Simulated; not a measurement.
In DFT-HSE06 with PAW potentials, MgS in the rock salt structure (Fm-3m) relaxes to a = 5.194 Å. Mg has 6 nearest neighbours from 2.60 Å (octahedral); S has 6 nearest neighbours from 2.60 Å (octahedral).

It is gapped at this level: 3.82 eV (indirect). The valence maximum lies at Γ and the conduction minimum at X (3 equivalent valleys).

An equation-of-state fit gives a bulk modulus of 80.1 GPa. Bader charges are Mg +1.70, S -1.70 e.

Measured, for comparison: a (Å) 5.188 [static lattice; 0 K; as given in Tamar Goldzak, Xiao Wang, Hong-Zhou Ye et al., The Journal of Chemical Physics (2022), arXiv:2208.04865] against 5.194; B₀ (GPa) 81.0 [static lattice; 0 K; as given in Tamar Goldzak, Xiao Wang, Hong-Zhou Ye et al., The Journal of Chemical Physics (2022), arXiv:2208.04865] against 80.1. The calculation is for a static lattice.

The cell was relaxed with HSE06 under the symmetry of its start. The hybrid was solved on a coarse mesh, the path and, where they were found, the r²SCAN edge points; its band edges are the extreme levels among these.

Potentials: the later of the program's two PAW sets.
